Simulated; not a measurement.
**C2H3NS: vertical energies of changing the electron count from a Python script**

What does it cost to change the electron count of C2H3NS? A script is to give vertical energies of changing the electron count; the system is C2H3NS. SMILES: CN=C=S.

All numbers are computed with an electronic-structure code through its Python package. Level of theory: CAM-B3LYP/pcseg-2.

**The experiment to reproduce.**

From “Femtosecond intramolecular rearrangement of the CH3NCS radical cation”, 2022, arxiv:2211.02191, for the gas of C2H3NS: ionisation energy 9.25 ± 0.03 eV.

The runs below are set against these values where they give the same quantity.

## 1. The structure

Bond lengths: C1–N2 1.464 Å, N2–C3 1.174 Å, C3–S4 1.798 Å, C1–H5 1.096 Å, C1–H6 1.095 Å, C1–H7 1.096 Å. Angles: C1–N2–C3 114.2°, N2–C1–H5 111.6°, N2–C1–H6 109.0°, N2–C1–H7 111.6°, H5–C1–H6 107.6°, H5–C1–H7 109.2°, H6–C1–H7 107.6°, N2–C3–S4 180.0°.

No structure file is read: the coordinates are typed or built in the script.

## 2. The script

Contents of c2h3ns.py:

```python
import dft as az

config = {
    'basis_set': 'pcseg-2',
    'functional': 'CAM-B3LYP',
}


def energy_of(molecule, charge=0, unpaired=0):
    calc = (
        molecule.calculation()
        .basis(gaussian=config['basis_set'])
        .functional(config['functional'])
    )
    if charge:
        calc = calc.charge(charge)
    if unpaired:
        calc = calc.spin('collinear', total=unpaired)
    report = calc.run(threads=1).report
    if report['published_state_doubts']:
        print('  doubts:', report['published_state_doubts'])
    return report['free_energy_ev']

geometry_ang = [
    ('C', (-0.8822, 0.0142, 0.0042)),
    ('N', (0.2991, 0.8779, 0.0354)),
    ('C', (1.319, 0.2978, 0.007)),
    ('S', (2.8823, -0.59, -0.0365)),
    ('H', (-0.9222, -0.5819, -0.9152)),
    ('H', (-1.7812, 0.6384, 0.034)),
    ('H', (-0.9149, -0.6564, 0.8711)),
]
molecule = az.Crystal.molecule()
for symbol, xyz in geometry_ang:
    molecule = molecule.atom(symbol, xyz)

parent = energy_of(molecule, 0, 0)
cation = energy_of(molecule, 1, 1)
print(f'E(N)   = {parent:.5f} eV')
print(f'E(N-1) = {cation:.5f} eV  (1 unpaired)')
print(f'vertical ionisation energy {cation - parent:.3f} eV')
```

## 3. The input behind the calls

The package turns the script's settings into the engine's input (first run):

```yaml
crystal:
  periodic: [false, false, false]
  atoms:
    - { symbol: C, position_ang: [-0.8822, 0.0142, 0.0042] }
    - { symbol: "N", position_ang: [0.2991, 0.8779, 0.0354] }
    - { symbol: C, position_ang: [1.319, 0.2978, 0.007] }
    - { symbol: S, position_ang: [2.8823, -0.59, -0.0365] }
    - { symbol: H, position_ang: [-0.9222, -0.5819, -0.9152] }
    - { symbol: H, position_ang: [-1.7812, 0.6384, 0.034] }
    - { symbol: H, position_ang: [-0.9149, -0.6564, 0.8711] }
basis:
  gaussian:
    orbitals: pcseg-2
hamiltonian:
  xc: cam_b3lyp
```

## 4. Running it

Launch:

```sh
> python c2h3ns.py
```

What it wrote:

```text
E(N)   = -14446.98987 eV
E(N-1) = -14437.59071 eV  (1 unpaired)
vertical ionisation energy 9.399 eV
```

Wall time 30 s (1 thread of Arm Neoverse V1, shared host); peak memory 0.59 GiB.

## 5. What changed from run to run

The engine's inputs for the other runs:

Run 2, against run 1:

```diff
@@ -15,0 +16,4 @@
+magnetization:
+  spin_polarized: true
+  initial_magnetization: 1.0
+total_charge: 1.0
```

## 6. Run by run

From the records of these 2 runs:

```
run             system  unpaired or total moment  energy (eV)  <S²>  SCF cycles  CPU time (s)
  1             C2H3NS                   not set  -14446.9899  0.00          17           5.2
  2  C2H3NS, charge +1                         1  -14437.5907  0.76          33            25
```

Totals carry meaning only in balanced differences at one level of theory.

## 7. What came out

| quantity | value |
| --- | --- |
| vertical ionisation energy | 9.399 eV |
| runs compared | 2 |

**Reading.** The ionisation energy is a difference of two total energies at the neutral geometry. A measured ionisation energy of C2H3NS is 9.25 eV (quoted in “Femtosecond intramolecular rearrangement of the CH3NCS radical cation”, 2022, arxiv:2211.02191); the calculated 9.40 eV misses it by +1.6 %. The calculated value is vertical, at the geometry of the script. At this unrelaxed geometry removing an electron costs 9.40 eV. The geometry is a force-field or estimated start, not a minimum of this method, and the basis set is short of its limit. All parts are taken at fixed geometry, without zero-point energy. At an unrelaxed start these energies can be a whole eV from those at the minimum, and a small affinity can change sign.
